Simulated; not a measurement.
**CH2FNO: a few dozen steps of dynamics**

What does CH2FNO do in its first 50 fs with a Langevin thermostat, with the temperature set to 1500 K?

Method: r2SCAN/def2-SVP with D3(BJ) with three-body dispersion; program: unnamed code, Gaussian basis.

### 1 The relaxed structure

An earlier PBE0-D4 in a triple-zeta def2 set relaxation fixed the geometry.

6 atoms, charge 0, spin multiplicity 1.

Atoms are counted from 1 here; the program's logs count them from 0.

Bond lengths: N1–C2 1.249 Å, N1–H5 1.013 Å, C2–O3 1.323 Å, C2–F4 1.325 Å, O3–H6 0.965 Å. Angles: C2–N1–H5 112.0°, N1–C2–O3 125.5°, N1–C2–F4 126.0°, O3–C2–F4 108.5°, C2–O3–H6 106.6°.

### 2 The run

in.yaml reads:

```yaml
crystal:
  periodic: [false, false, false]
  atoms:
    - {symbol: N, position_ang: [-0.165691, 0.942167, -0.456017]}
    - {symbol: C, position_ang: [-0.079385, -0.235402, -0.049528]}
    - {symbol: O, position_ang: [0.686018, -0.650421, 0.946664]}
    - {symbol: F, position_ang: [-0.734736, -1.278281, -0.538742]}
    - {symbol: H, position_ang: [-0.813311, 1.030498, -1.230425]}
    - {symbol: H, position_ang: [1.149105, 0.127340, 1.281847]}
basis:
  gaussian: {orbitals: def2-SVP}
hamiltonian: {xc: {name: r2SCAN}, dispersion: d3bjatm}
md: {timestep: 1 fs, n_steps: 50, ensemble: nvt_langevin, temperature: 1500, initial_velocities: maxwell_boltzmann, friction: 0.01, seed: 932}
```

Started as:

```sh
$ dft run in.yaml --threads 2 --pin off --events-out ev --progress --plain --max-ram 4352MiB
```

Output:

```text
Functional definition: r2SCAN
  name "r2SCAN"
  cite "Furness, Kaplan, Ning, Perdew & Sun, J. Phys. Chem. Lett. 11, 8208 (2020) doi:10.1021/acs.jpclett.0c02405"
  cite "Furness, Kaplan, Ning, Perdew & Sun, J. Phys. Chem. Lett. 11, 9248 (2020) doi:10.1021/acs.jpclett.0c03077"
  parent r2scan
  parameter k0 = 0.174
  parameter k1 = 0.065
  parameter a1 = 4.9479
  exchange = r2scan_x(k0 = k0, k1 = k1, a1 = a1)
  correlation = r2scan_c
737 factors; their error is unknown
mean field evaluation 1: about -7307.5533 eV, gradient 6.0e1 eV
mean field evaluation 2: about -7294.5341 eV, gradient 9.5e1 eV
mean field evaluation 4: about -7314.0967 eV, gradient 5.7e0 eV
mean field evaluation 8: about -7314.1545 eV, gradient 2.3e-1 eV
mean field evaluation 16: about -7314.1116 eV, gradient 4.4e-5 eV
mean field -7314.11156039 eV, -268.7886421615 hartree, gradient 4.4e-5 eV, S^2 0.000000; 0 other end points of the search recorded, 0 dependent functions left out
the calculation of the forces begins
reference -7314.11156569 eV, -268.7886423563 hartree; 16, 16 occupied and 50, 50 virtual orbitals, 737 factors
md step     0: t =     0.00 fs  T =  1250.0 K  F+E_penalty+E_count = -7314.13025726 eV  E_kin = 0.969450 eV  (26 SCF iters)
these checks for a lower state are left out or cut short: starts, cluster_reference, orbital_swaps, neighbouring_geometries, increment
737 factors; their error is unknown
mean field -7314.06027307 eV, -268.7867573871 hartree, gradient 1.1e-5 eV, S^2 0.000000; 0 other end points of the search recorded, 0 dependent functions left out
the calculation of the forces begins
reference -7314.06027839 eV, -268.7867575828 hartree; 16, 16 occupied and 50, 50 virtual orbitals, 737 factors
md step     1: t =     1.00 fs  T =  1218.4 K  F+E_penalty+E_count = -7314.07896372 eV  E_kin = 0.944911 eV  (30 SCF iters, 3 dispersion substeps)
these checks for a lower state are left out or cut short: starts, cluster_reference, orbital_swaps, neighbouring_geometries, increment
737 factors; their error is unknown
mean field -7313.95763316 eV, -268.7829854400 hartree, gradient 9.3e-6 eV, S^2 0.000000; 0 other end points of the search recorded, 0 dependent functions left out
the calculation of the forces begins
reference -7313.95763851 eV, -268.7829856368 hartree; 16, 16 occupied and 50, 50 virtual orbitals, 737 factors
md step     2: t =     2.00 fs  T =  1124.5 K  F+E_penalty+E_count = -7313.97631690 eV  E_kin = 0.872116 eV  (31 SCF iters, 3 dispersion substeps)
[... from here on, the SCF cycles and remarks between the steps are left out ...]
md step     3: t =     3.00 fs  T =   958.8 K  F+E_penalty+E_count = -7313.88996381 eV  E_kin = 0.743614 eV  (30 SCF iters, 3 dispersion substeps)
md step     4: t =     4.00 fs  T =   942.7 K  F+E_penalty+E_count = -7313.83495266 eV  E_kin = 0.731159 eV  (31 SCF iters, 3 dispersion substeps)
md step     5: t =     5.00 fs  T =   887.4 K  F+E_penalty+E_count = -7313.81337274 eV  E_kin = 0.688223 eV  (31 SCF iters, 3 dispersion substeps)
md step     6: t =     6.00 fs  T =   785.2 K  F+E_penalty+E_count = -7313.81627499 eV  E_kin = 0.608938 eV  (31 SCF iters, 3 dispersion substeps)
md step     7: t =     7.00 fs  T =   763.5 K  F+E_penalty+E_count = -7313.81970479 eV  E_kin = 0.592113 eV  (32 SCF iters, 3 dispersion substeps)
md step     8: t =     8.00 fs  T =   790.7 K  F+E_penalty+E_count = -7313.84547824 eV  E_kin = 0.613271 eV  (31 SCF iters, 3 dispersion substeps)
md step     9: t =     9.00 fs  T =   856.9 K  F+E_penalty+E_count = -7313.85828344 eV  E_kin = 0.664598 eV  (31 SCF iters, 3 dispersion substeps)
md step    10: t =    10.00 fs  T =   856.3 K  F+E_penalty+E_count = -7313.84129657 eV  E_kin = 0.664100 eV  (30 SCF iters, 3 dispersion substeps)
md step    11: t =    11.00 fs  T =   911.9 K  F+E_penalty+E_count = -7313.82985835 eV  E_kin = 0.707234 eV  (30 SCF iters, 3 dispersion substeps)
md step    12: t =    12.00 fs  T =   932.5 K  F+E_penalty+E_count = -7313.85017803 eV  E_kin = 0.723178 eV  (31 SCF iters, 3 dispersion substeps)
md step    13: t =    13.00 fs  T =   995.0 K  F+E_penalty+E_count = -7313.86687635 eV  E_kin = 0.771672 eV  (30 SCF iters, 3 dispersion substeps)
md step    14: t =    14.00 fs  T =   851.4 K  F+E_penalty+E_count = -7313.85923782 eV  E_kin = 0.660336 eV  (30 SCF iters, 3 dispersion substeps)
md step    15: t =    15.00 fs  T =   984.2 K  F+E_penalty+E_count = -7313.84929266 eV  E_kin = 0.763282 eV  (31 SCF iters, 3 dispersion substeps)
md step    16: t =    16.00 fs  T =   847.8 K  F+E_penalty+E_count = -7313.85245511 eV  E_kin = 0.657523 eV  (31 SCF iters, 3 dispersion substeps)
md step    17: t =    17.00 fs  T =   853.7 K  F+E_penalty+E_count = -7313.85817839 eV  E_kin = 0.662068 eV  (28 SCF iters, 3 dispersion substeps)
md step    18: t =    18.00 fs  T =   832.8 K  F+E_penalty+E_count = -7313.83989173 eV  E_kin = 0.645895 eV  (31 SCF iters, 3 dispersion substeps)
md step    19: t =    19.00 fs  T =   878.5 K  F+E_penalty+E_count = -7313.80896505 eV  E_kin = 0.681322 eV  (31 SCF iters, 3 dispersion substeps)
md step    20: t =    20.00 fs  T =   795.3 K  F+E_penalty+E_count = -7313.80277428 eV  E_kin = 0.616832 eV  (31 SCF iters, 3 dispersion substeps)
md step    21: t =    21.00 fs  T =   804.8 K  F+E_penalty+E_count = -7313.83893820 eV  E_kin = 0.624147 eV  (30 SCF iters, 3 dispersion substeps)
md step    22: t =    22.00 fs  T =   838.1 K  F+E_penalty+E_count = -7313.87244347 eV  E_kin = 0.650012 eV  (31 SCF iters, 3 dispersion substeps)
md step    23: t =    23.00 fs  T =   899.9 K  F+E_penalty+E_count = -7313.86245097 eV  E_kin = 0.697942 eV  (30 SCF iters, 3 dispersion substeps)
md step    24: t =    24.00 fs  T =   914.0 K  F+E_penalty+E_count = -7313.88562123 eV  E_kin = 0.708888 eV  (30 SCF iters, 3 dispersion substeps)
md step    25: t =    25.00 fs  T =   973.7 K  F+E_penalty+E_count = -7313.96187855 eV  E_kin = 0.755156 eV  (29 SCF iters, 3 dispersion substeps)
md step    26: t =    26.00 fs  T =   941.9 K  F+E_penalty+E_count = -7313.97805077 eV  E_kin = 0.730474 eV  (30 SCF iters, 3 dispersion substeps)
md step    27: t =    27.00 fs  T =   861.2 K  F+E_penalty+E_count = -7313.92537004 eV  E_kin = 0.667944 eV  (29 SCF iters, 3 dispersion substeps)
md step    28: t =    28.00 fs  T =   781.7 K  F+E_penalty+E_count = -7313.88723010 eV  E_kin = 0.606234 eV  (29 SCF iters, 3 dispersion substeps)
md step    29: t =    29.00 fs  T =   738.7 K  F+E_penalty+E_count = -7313.88698418 eV  E_kin = 0.572913 eV  (30 SCF iters, 3 dispersion substeps)
md step    30: t =    30.00 fs  T =   746.3 K  F+E_penalty+E_count = -7313.87971324 eV  E_kin = 0.578788 eV  (30 SCF iters, 3 dispersion substeps)
md step    31: t =    31.00 fs  T =   906.4 K  F+E_penalty+E_count = -7313.83461765 eV  E_kin = 0.702960 eV  (29 SCF iters, 3 dispersion substeps)
md step    32: t =    32.00 fs  T =   859.7 K  F+E_penalty+E_count = -7313.81384079 eV  E_kin = 0.666717 eV  (31 SCF iters, 3 dispersion substeps)
md step    33: t =    33.00 fs  T =   803.0 K  F+E_penalty+E_count = -7313.85589245 eV  E_kin = 0.622803 eV  (31 SCF iters, 3 dispersion substeps)
md step    34: t =    34.00 fs  T =   860.1 K  F+E_penalty+E_count = -7313.88433444 eV  E_kin = 0.667062 eV  (30 SCF iters, 3 dispersion substeps)
md step    35: t =    35.00 fs  T =   786.7 K  F+E_penalty+E_count = -7313.88493566 eV  E_kin = 0.610164 eV  (31 SCF iters, 3 dispersion substeps)
md step    36: t =    36.00 fs  T =   724.1 K  F+E_penalty+E_count = -7313.88533577 eV  E_kin = 0.561588 eV  (27 SCF iters, 3 dispersion substeps)
md step    37: t =    37.00 fs  T =   688.3 K  F+E_penalty+E_count = -7313.87942810 eV  E_kin = 0.533799 eV  (31 SCF iters, 3 dispersion substeps)
md step    38: t =    38.00 fs  T =   844.6 K  F+E_penalty+E_count = -7313.86918576 eV  E_kin = 0.655060 eV  (31 SCF iters, 3 dispersion substeps)
md step    39: t =    39.00 fs  T =   852.8 K  F+E_penalty+E_count = -7313.84813436 eV  E_kin = 0.661415 eV  (30 SCF iters, 3 dispersion substeps)
md step    40: t =    40.00 fs  T =   761.0 K  F+E_penalty+E_count = -7313.81554315 eV  E_kin = 0.590225 eV  (31 SCF iters, 3 dispersion substeps)
md step    41: t =    41.00 fs  T =   805.4 K  F+E_penalty+E_count = -7313.79699974 eV  E_kin = 0.624607 eV  (30 SCF iters, 3 dispersion substeps)
md step    42: t =    42.00 fs  T =   845.0 K  F+E_penalty+E_count = -7313.79757391 eV  E_kin = 0.655338 eV  (30 SCF iters, 3 dispersion substeps)
md step    43: t =    43.00 fs  T =   955.2 K  F+E_penalty+E_count = -7313.80649067 eV  E_kin = 0.740839 eV  (31 SCF iters, 3 dispersion substeps)
md step    44: t =    44.00 fs  T =  1003.2 K  F+E_penalty+E_count = -7313.81611631 eV  E_kin = 0.778050 eV  (31 SCF iters, 3 dispersion substeps)
md step    45: t =    45.00 fs  T =  1033.8 K  F+E_penalty+E_count = -7313.81091958 eV  E_kin = 0.801740 eV  (31 SCF iters, 3 dispersion substeps)
md step    46: t =    46.00 fs  T =  1081.1 K  F+E_penalty+E_count = -7313.77970033 eV  E_kin = 0.838430 eV  (30 SCF iters, 3 dispersion substeps)
md step    47: t =    47.00 fs  T =   989.4 K  F+E_penalty+E_count = -7313.71963086 eV  E_kin = 0.767338 eV  (31 SCF iters, 3 dispersion substeps)
md step    48: t =    48.00 fs  T =   894.8 K  F+E_penalty+E_count = -7313.64523100 eV  E_kin = 0.693945 eV  (31 SCF iters, 3 dispersion substeps)
md step    49: t =    49.00 fs  T =   956.5 K  F+E_penalty+E_count = -7313.57419808 eV  E_kin = 0.741832 eV  (31 SCF iters, 3 dispersion substeps)
these checks for a lower state are left out or cut short: starts, cluster_reference, orbital_swaps, neighbouring_geometries, increment
737 factors; their error is unknown
mean field -7313.50899436 eV, -268.7664982684 hartree, gradient 1.5e-5 eV, S^2 0.000000; 0 other end points of the search recorded, 0 dependent functions left out
the calculation of the forces begins
reference -7313.50899978 eV, -268.7664984675 hartree; 16, 16 occupied and 50, 50 virtual orbitals, 737 factors
737 factors; their error is unknown
mean field evaluation 416: about -7313.5090 eV, gradient 5.1e-2 eV
mean field -7313.50899436 eV, -268.7664982684 hartree, gradient 1.7e-5 eV, S^2 0.000000; 1 other end points of the search recorded, 0 dependent functions left out
the calculation of the forces begins
reference -7313.50899978 eV, -268.7664984675 hartree; 16, 16 occupied and 50, 50 virtual orbitals, 737 factors
md step    50: t =    50.00 fs  T =   994.5 K  F+E_penalty+E_count = -7313.52762005 eV  E_kin = 0.771264 eV  (28 SCF iters, 3 dispersion substeps)
Total energy: -7313.52762547 eV, -268.7671829490 hartree
Atom 0 at     0.321101     0.440924    -1.075361 Å, force     0.530038    -1.900729     4.068914 eV/Å
Atom 1 at     0.045470    -0.417161    -0.083405 Å, force    -0.671597     1.230677    -6.599483 eV/Å
Atom 2 at     0.673985    -0.709553     1.015468 Å, force     1.487557     2.439243     0.456014 eV/Å
Atom 3 at    -0.892654    -1.340008    -0.277434 Å, force    -0.587970    -0.425142     0.375893 eV/Å
Atom 4 at    -0.132226     0.313938    -1.997198 Å, force    -0.375359    -0.313367     1.183971 eV/Å
Atom 5 at     1.351509     0.028236     1.024578 Å, force    -0.382669    -1.030682     0.514691 eV/Å
Dipole moment:     0.149827     0.045313     0.097372 e Å
```

It took 56 s on 2 threads of Arm Neoverse V2, shared host.

### 3 The trajectory

One row in 4; energies are counted from the first frame:

```
time (fs)  T (K)  potential (meV)  C2–O3 (Å)
      0.0   1250              0.0      1.323
      4.0    943            295.3      1.277
      8.0    791            284.8      1.271
     12.0    932            280.1      1.312
     16.0    848            277.8      1.381
     20.0    795            327.5      1.405
     24.0    914            244.6      1.358
     28.0    782            243.0      1.307
     32.0    860            316.4      1.300
     36.0    724            244.9      1.344
     40.0    761            314.7      1.397
     44.0   1003            314.1      1.384
     48.0    895            485.0      1.323
```

Positions (Å) and forces (eV/Å) at 50.0 fs:

```xyz
6

N     0.321    0.441   -1.075    0.530   -1.901    4.069
C     0.045   -0.417   -0.083   -0.672    1.231   -6.599
O     0.674   -0.710    1.015    1.488    2.439    0.456
F    -0.893   -1.340   -0.277   -0.588   -0.425    0.376
H    -0.132    0.314   -1.997   -0.375   -0.313    1.184
H     1.352    0.028    1.025   -0.383   -1.031    0.515
```

### 4 Summary of results

```
                         quantity                           value
                           length              50 steps of 1.0 fs
temperature, first and last frame                     1250, 994 K
         temperature, second half  mean 873 K, from 688 to 1081 K
           swing of the potential                         603 meV
                   range of C2–O3                1.269 to 1.405 Å
```

What this shows: The temperature starts at 1250 K and ranges from 688 to 1250 K; in so small a system it swings widely. The first value differs from the one set because the log counts other degrees of freedom than the draw of velocities did. C2–O3 swings as far as any bond, by 0.14 Å; no bond breaks. A run of 50 fs gives no averages.
